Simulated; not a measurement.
TiAl (L1₀ or tetragonal B2, P4/mmm), DFT-PBE with PAW potentials, all energies at zero smearing, with the estimated change up to a 700 eV cutoff added, with one set of potentials and settings (totals compare only within such a set). Cell of 2 atoms (1 Ti, 1 Al): -3037.982 eV.

| element | reference phase | E (eV/atom) |
|---|---|---|
| Ti | P6/mmm, 3 atoms in the cell | -2499.6739 |
| Al | Fm-3m, 1 atoms in the cell | -537.5049 |

Formation energy per atom, worked out: (-3037.982 − 1×(-2499.6739) − 1×(-537.5049))/2 = -0.401 eV/atom (-39 kJ per mol of atoms), at 0 K, without zero-point energy or fitted corrections.

Measured, for comparison: ΔH_f (eV/atom) -0.38 [temperature not stated; as given in Rajendra R. Zope, Y. Mishin, Physical review. B, Condensed matter (2003), arXiv:cond-mat/0306298] against -0.40. The calculation is for a static lattice.

The cell was relaxed with PBE under the symmetry of its start; phonons on a q-mesh show no instability. The run is not spin-polarised. The references are the lowest solids computed at this level, not always the standard phases.

Potentials: the later of the program's two PAW sets.
